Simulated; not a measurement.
In LDA (plane waves, PAW), CuAu in the L1₀ or tetragonal B2 structure (P4/mmm) relaxes to a = 2.765 Å, c = 3.603 Å. Cu has 12 nearest neighbours from 2.66 Å (cuboctahedral); Au has 12 nearest neighbours from 2.66 Å (cuboctahedral). Against the elements it lies at -0.053 eV/atom, with no fitted shifts.

Electronic character: metallic (no gap).

An equation-of-state fit gives a bulk modulus of 189 GPa. The relaxed-ion elastic constants in GPa are C11 = 243, C12 = 164, C13 = 176, C33 = 207, C44 = 73.3, C66 = 40.4. The elastic constants imply a Debye temperature near 235 K. The highest mode at Γ lies at 211 cm⁻¹.

Measured, for comparison: ΔH_f (eV/atom) -0.09 [room temperature; 320 K; as given in Niraj K. Nepal, Santosh Adhikari, Jefferson E. Bates et al., Physical review. B. (2019), arXiv:1905.09348] against -0.05. The calculation is for a static lattice.

Symmetry was held in the LDA relaxation; of distortions, only those at the zone centre were tested. No spin polarisation was allowed. As this level gives no gap, shear constants depend on the k-mesh and smearing (Fermi–Dirac, 0.1 eV here). As this level gives no gap, phonon frequencies hold no LO–TO term and depend on the k-mesh and smearing (Fermi–Dirac, 0.1 eV here). Axis ratios of metals converge slowly with the k-mesh, so a and c are less sure than the volume. On the denser mesh and wider smearing of the elastic run this cell carries a stress of 0.4 GPa. The references are the lowest solids computed at this level, not always the standard phases. Scalar-relativistic: spin–orbit coupling is off unless named, which matters more the heavier the elements.

Potentials: the earlier of the program's two PAW sets. The files were generated under PBE; for other functionals the program regenerates the frozen cores, and for LDA and PBEsol the local potential too.
